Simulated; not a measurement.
# BH₂O (doublet): the correlation ladder at distance O2–H4 = 2.617 Å, cc-pVDZ, part 2 of 2

Gaussian basis; cc-pVDZ, core rule «outside noble gas», up to 2 orbitals frozen. The steps go on from the part before.

### 8 CCSDT(Q) on UHF

Contents of in.yaml:

```yaml
crystal:
  periodic: [false, false, false]
  atoms:
    - {symbol: B, position_ang: [0.000000, -0.195497, 0.780377]}
    - {symbol: O, position_ang: [0.000000, 0.203663, -0.491511]}
    - {symbol: H, position_ang: [0.000000, 0.601904, 1.678024]}
    - {symbol: H, position_ang: [0.000000, -1.737852, -2.246278]}
basis:
  gaussian: {orbitals: cc-pVDZ}
magnetization: {spin_polarized: true, initial_magnetization: 1}
correlation: {method: ccsdt_q, electrons: outside_noble_gas}
```

Command:

```bash
$ dft run in.yaml --threads 1 --pin off --events-out ev --progress --plain --max-ram 2393MiB
```

The log of the run (excerpt; [...] marks lines left out):

```text
Functional definition: HF
  name "HF"
  cite "Fock, Z. Phys. 61, 126 (1930) doi:10.1007/BF01340294"
  parent pbe
[...]
651 factors; integrals over basis functions are off by at most 1.4e-7 eV
[...]
mean field -2737.50374038 eV, -100.6014069124 hartree, gradient 2.1e-6 eV, S^2 1.320371; 18 other end points of the search recorded, 0 dependent functions left out
determinant -2737.50374038 eV, -100.6014069124 hartree, with singles and doubles -2745.23128774 eV, -100.8853890398 hartree
determinant -2737.50104746 eV, -100.6013079492 hartree, with singles and doubles -2745.23364493 eV, -100.8854756648 hartree
determinant -2735.99063020 eV, -100.5458011390 hartree, with singles and doubles -2742.11343850 eV, -100.7708101938 hartree
determinant -2735.27052071 eV, -100.5193376030 hartree, with singles and doubles -2741.28191383 eV, -100.7402522257 hartree
determinant -2735.15189233 eV, -100.5149780905 hartree, with singles and doubles -2741.13193528 eV, -100.7347406157 hartree
determinant -2735.14989687 eV, -100.5149047587 hartree, with singles and doubles -2741.12907017 eV, -100.7346353246 hartree
determinant -2737.50374038 eV, -100.6014069124 hartree, with singles and doubles -2745.30572546 eV, -100.8881245755 hartree
determinant -2737.50104746 eV, -100.6013079492 hartree, with singles and doubles -2745.30620059 eV, -100.8881420361 hartree
2 core orbitals not correlated: weight in the atoms' cores, before any rotation towards them, 1.000 or more for the frozen orbitals, at most 0.000 for the correlated occupied ones
reference -2737.50104746 eV, -100.6013079492 hartree; 6, 5 occupied and 30, 31 virtual orbitals, 651 factors
second order -6.52769398 eV of doubles, -0.00000000 eV of singles
cycle   1  -6.71155023 eV  change   -1.8e-1 eV  update   1.3e-1
[...]
cycle  26  -8.22279362 eV  change   -2.3e-7 eV  update   2.9e-7
perturbative correction -0.06774100 eV, -0.0024894358 hartree
Total energy: -2745.79158207 eV, -100.9059794768 hartree
```

Run time: 27 s. Hardware: 1 thread of Arm Neoverse V1, shared host; peak memory 0.33 GiB.

From the report: ⟨S²⟩ of the determinant 1.310 (pure doublet: 0.75); correlation -8.2905 eV; T1 0.112; largest double amplitude 0.12. The determinant is far from a pure spin state, so its energy mixes those of several spin states (harmless only where they are near-degenerate, as at dissociation).

### 9 CASSCF and MRCISD+Q, 3 electrons in 3 orbitals

Changes to in.yaml since step 8:

```diff
@@ -9,3 +9,3 @@
   gaussian: {orbitals: cc-pVDZ}
-magnetization: {spin_polarized: true, initial_magnetization: 1}
-correlation: {method: ccsdt_q, electrons: outside_noble_gas}
+magnetization: {spin_polarized: false, initial_magnetization: 1}
+correlation: {method: fic_mrcisd_q, electrons: outside_noble_gas, active_space: {window: {electrons: 3, orbitals: 3}}}
```

Launched as before.

The log of the run (excerpt; [...] marks lines left out):

```text
Functional definition: HF
  name "HF"
  cite "Fock, Z. Phys. 61, 126 (1930) doi:10.1007/BF01340294"
  parent pbe
[...]
346 factors; integrals over basis functions are off by at most 1.1e-3 eV
[...]
mean field -2737.23738848 eV, -100.5916186604 hartree, gradient 2.3e-6 eV, S^2 0.750000; 0 other end points of the search recorded, 0 dependent functions left out
reference -2737.23738848 eV, -100.5916186604 hartree; 8, 7 occupied and 30, 31 virtual orbitals, 346 factors
state -2738.39347937 eV, -100.6341042171 hartree
contracted CI cycle   1: correlation 0.00000000 eV, 0.0000000000 hartree, residual 2.60e1 eV
contracted CI cycle   2: correlation -6.15160499 eV, -0.2260673137 hartree, residual 4.88e0 eV
contracted CI cycle   3: correlation -6.47836422 eV, -0.2380754939 hartree, residual 1.50e0 eV
contracted CI cycle   4: correlation -6.51411339 eV, -0.2393892518 hartree, residual 4.85e-1 eV
contracted CI cycle   5: correlation -6.51863075 eV, -0.2395552617 hartree, residual 1.96e-1 eV
contracted CI cycle   6: correlation -6.51923991 eV, -0.2395776477 hartree, residual 7.06e-2 eV
contracted CI cycle   7: correlation -6.51932304 eV, -0.2395807029 hartree, residual 2.60e-2 eV
contracted CI cycle   8: correlation -6.51933680 eV, -0.2395812086 hartree, residual 1.15e-2 eV
contracted CI cycle   9: correlation -6.51933939 eV, -0.2395813038 hartree, residual 5.18e-3 eV
contracted CI cycle  10: correlation -6.51933985 eV, -0.2395813207 hartree, residual 1.96e-3 eV
contracted CI cycle  11: correlation -6.51933991 eV, -0.2395813228 hartree, residual 6.25e-4 eV
state -2738.39347937 eV, -100.6341042171 hartree; corrected -2745.51260400 eV, -100.8957272218 hartree
Total energy: -2745.51260400 eV, -100.8957272218 hartree
```

It took 0.57 s on 1 thread of Arm Neoverse V1, shared host.

From the report: 9 determinants; active occupations 1.85, 1.00, 0.15.

### 10 CASSCF and NEVPT2, 3 electrons in 3 orbitals

Changes to in.yaml since step 9:

```diff
@@ -10,2 +10,2 @@
 magnetization: {spin_polarized: false, initial_magnetization: 1}
-correlation: {method: fic_mrcisd_q, electrons: outside_noble_gas, active_space: {window: {electrons: 3, orbitals: 3}}}
+correlation: {method: sc_nevpt2, electrons: outside_noble_gas, active_space: {window: {electrons: 3, orbitals: 3}}}
```

Same command.

The log of the run:

```text
Functional definition: HF
  name "HF"
  cite "Fock, Z. Phys. 61, 126 (1930) doi:10.1007/BF01340294"
  parent pbe
  exchange = exact_x
  correlation = 0
346 factors; integrals over basis functions are off by at most 1.1e-3 eV
mean field evaluation 1: about -2732.6409 eV, gradient 4.2e1 eV
mean field evaluation 2: about -2732.6431 eV, gradient 4.2e1 eV
mean field evaluation 4: about -2737.1904 eV, gradient 2.7e0 eV
mean field evaluation 8: about -2737.2369 eV, gradient 1.7e-1 eV
mean field -2737.23738848 eV, -100.5916186604 hartree, gradient 2.3e-6 eV, S^2 0.750000; 0 other end points of the search recorded, 0 dependent functions left out
reference -2737.23738848 eV, -100.5916186604 hartree; 8, 7 occupied and 30, 31 virtual orbitals, 346 factors
state -2738.39347937 eV, -100.6341042171 hartree
state -2738.39347937 eV, -100.6341042171 hartree; corrected -2744.94960946 eV, -100.8750375540 hartree
Total energy: -2744.94960946 eV, -100.8750375540 hartree
```

It took 0.33 s on 1 thread of Arm Neoverse V1, shared host.

From the report: 9 determinants; active occupations 1.85, 1.00, 0.15.

### 11 CASSCF and MRCISD+Q, 11 electrons in 10 orbitals

Changes to in.yaml since step 10:

```diff
@@ -10,2 +10,2 @@
 magnetization: {spin_polarized: false, initial_magnetization: 1}
-correlation: {method: sc_nevpt2, electrons: outside_noble_gas, active_space: {window: {electrons: 3, orbitals: 3}}}
+correlation: {method: fic_mrcisd_q, electrons: outside_noble_gas, active_space: {window: {electrons: 11, orbitals: 10}, shells: [{species: B, l: s, shell: 2}, {species: B, l: p, shell: 2}, {species: H, l: s, shell: 1}, {species: O, l: s, shell: 2}, {species: O, l: p, shell: 2}]}}
```

Launched as before.

The log of the run (excerpt; [...] marks lines left out):

```text
Functional definition: HF
  name "HF"
  cite "Fock, Z. Phys. 61, 126 (1930) doi:10.1007/BF01340294"
  parent pbe
[...]
651 factors; integrals over basis functions are off by at most 1.4e-7 eV
[...]
mean field -2737.23745697 eV, -100.5916211775 hartree, gradient 2.3e-6 eV, S^2 0.750000; 0 other end points of the search recorded, 0 dependent functions left out
reference -2737.23745697 eV, -100.5916211775 hartree; 8, 7 occupied and 30, 31 virtual orbitals, 651 factors
state -2741.54355756 eV, -100.7498674552 hartree
contracted CI cycle   1: correlation 0.00000000 eV, 0.0000000000 hartree, residual 2.15e1 eV
contracted CI cycle   2: correlation -3.84516549 eV, -0.1413072252 hartree, residual 3.90e0 eV
contracted CI cycle   3: correlation -3.98924996 eV, -0.1466022319 hartree, residual 8.65e-1 eV
contracted CI cycle   4: correlation -3.99719385 eV, -0.1468941648 hartree, residual 2.19e-1 eV
contracted CI cycle   5: correlation -3.99764584 eV, -0.1469107748 hartree, residual 4.62e-2 eV
contracted CI cycle   6: correlation -3.99766663 eV, -0.1469115391 hartree, residual 1.12e-2 eV
contracted CI cycle   7: correlation -3.99766783 eV, -0.1469115830 hartree, residual 3.15e-3 eV
contracted CI cycle   8: correlation -3.99766792 eV, -0.1469115863 hartree, residual 7.65e-4 eV
state -2741.54355756 eV, -100.7498674552 hartree; corrected -2745.71749572 eV, -100.9032568537 hartree
Total energy: -2745.71749572 eV, -100.9032568537 hartree
Checks for a lower state left out: starts, orbital_swaps
```

It took 9.5 s on 1 thread of Arm Neoverse V1, shared host; peak memory 0.55 GiB.

From the report: 26,656 determinants; active occupations 2.00, 1.98, 1.97, 1.95, 1.92, 1.00, 0.09, 0.05, 0.03, 0.02.

### 12 CASSCF and NEVPT2, 11 electrons in 10 orbitals

Contents of in.yaml:

```yaml
crystal:
  periodic: [false, false, false]
  atoms:
    - {symbol: B, position_ang: [0.000000, -0.195497, 0.780377]}
    - {symbol: O, position_ang: [0.000000, 0.203663, -0.491511]}
    - {symbol: H, position_ang: [0.000000, 0.601904, 1.678024]}
    - {symbol: H, position_ang: [0.000000, -1.737852, -2.246278]}
basis:
  gaussian: {orbitals: cc-pVDZ}
magnetization: {spin_polarized: false, initial_magnetization: 1}
correlation: {method: sc_nevpt2, electrons: outside_noble_gas, active_space: {window: {electrons: 11, orbitals: 10}, shells: [{species: B, l: s, shell: 2}, {species: B, l: p, shell: 2}, {species: H, l: s, shell: 1}, {species: O, l: s, shell: 2}, {species: O, l: p, shell: 2}]}}
```

The command is unchanged.

The log of the run:

```text
Functional definition: HF
  name "HF"
  cite "Fock, Z. Phys. 61, 126 (1930) doi:10.1007/BF01340294"
  parent pbe
  exchange = exact_x
  correlation = 0
651 factors; integrals over basis functions are off by at most 1.4e-7 eV
mean field evaluation 1: about -2732.6409 eV, gradient 4.2e1 eV
mean field evaluation 2: about -2732.6432 eV, gradient 4.2e1 eV
mean field evaluation 4: about -2737.1905 eV, gradient 2.7e0 eV
mean field evaluation 8: about -2737.2370 eV, gradient 1.7e-1 eV
mean field -2737.23745697 eV, -100.5916211775 hartree, gradient 2.3e-6 eV, S^2 0.750000; 0 other end points of the search recorded, 0 dependent functions left out
reference -2737.23745697 eV, -100.5916211775 hartree; 8, 7 occupied and 30, 31 virtual orbitals, 651 factors
state -2741.54355756 eV, -100.7498674552 hartree
state -2741.54355756 eV, -100.7498674552 hartree; corrected -2744.91242567 eV, -100.8736710748 hartree
Total energy: -2744.91242567 eV, -100.8736710748 hartree
Checks for a lower state left out: starts, orbital_swaps
```

Wall time 6 s (1 thread of Arm Neoverse V1, shared host).

From the report: 26,656 determinants; active occupations 2.00, 1.98, 1.97, 1.95, 1.92, 1.00, 0.09, 0.05, 0.03, 0.02.

### 13 Natural occupations

Natural occupations of the CASSCF valence state about the gap (report; correlated orbitals 1 to 10): 1.997, 1.978, 1.966, 1.946, 1.921, 1.000, 0.088, 0.055, 0.027, 0.021. The count of effectively unpaired electrons, Σ n²(2 − n)², is 1.08; a single determinant of this spin has 1.

### 14 The ladder

No level here is safe as a reference; RCCSDT(Q) serves as a yardstick only. Rows without a time come out of other runs: HF, MP2 and CCSD of CCSD(T), CCSDT of CCSDT(Q), CASSCF and MRCISD of the multireference runs.

Differences are taken before rounding.

```
          method  energy from the lowest RHF (meV)  from RCCSDT(Q) (meV)    time
             RHF                               0.0               +8511.5        
             UHF                            -266.3               +8245.3  0.45 s
            RMP2                           -8004.6                +507.0        
            UMP2                           -6791.3               +1720.3        
            CISD                           -7476.8               +1034.8   1.4 s
           RCCSD                           -8079.4                +432.1        
           UCCSD                           -8068.8                +442.8        
        RCCSD(T)                           -8463.4                 +48.1   2.5 s
        UCCSD(T)                           -8386.0                +125.5   4.2 s
         BCCD(T)                           -8460.5                 +51.0   2.8 s
          RCCSDT                           -8483.0                 +28.5        
          UCCSDT                           -8486.5                 +25.1        
       RCCSDT(Q)                           -8511.5                     0    27 s
       UCCSDT(Q)                           -8554.2                 -42.7    27 s
     CASSCF pair                           -1156.1               +7355.4        
     NEVPT2 pair                           -7712.2                +799.3  0.33 s
     MRCISD pair                           -7675.4                +836.1        
   MRCISD+Q pair                           -8275.2                +236.3  0.57 s
  CASSCF valence                           -4306.2               +4205.4        
  NEVPT2 valence                           -7675.0                +836.5     6 s
  MRCISD valence                           -8303.8                +207.7        
MRCISD+Q valence                           -8480.1                 +31.4   9.5 s
```

Among the levels timed on like hardware and quicker than the yardstick, those that no quicker one beats, quickest first: NEVPT2 pair (0.33 s, +799.3 meV); MRCISD+Q pair (0.57 s, +236.3 meV); RCCSD(T) (2.5 s, +48.1 meV); MRCISD+Q valence (9.5 s, +31.4 meV).

### 15 What came out

This closing draws on all 2 parts.

| quantity | value |
| --- | --- |
| RCCSDT(Q) below the RHF energy | -8.5115 eV |
| RMP2 from RCCSDT(Q) | +507.0 meV |
| UMP2 from RCCSDT(Q) | +1720.3 meV |
| RCCSD from RCCSDT(Q) | +432.1 meV |
| RCCSD(T) from RCCSDT(Q) | +48.1 meV |
| UCCSD(T) from RCCSDT(Q) | +125.5 meV |
| UCCSDT(Q) from RCCSDT(Q) | -42.7 meV |
| NEVPT2 pair from RCCSDT(Q) | +799.3 meV |
| MRCISD+Q pair from RCCSDT(Q) | +236.3 meV |
| NEVPT2 valence from RCCSDT(Q) | +836.5 meV |
| T1 diagnostic | 0.033 |
| effectively unpaired electrons | 1.08 |

**Reading.** RCCSD(T) misses by +48.1 meV, 0.6 % of the correlation energy. CCSD(T) misses by +48.1 meV on the restricted determinant and by +125.5 meV on the unrestricted one; the two need not hold the same state or core. One determinant dominates. Warnings: spin contamination.
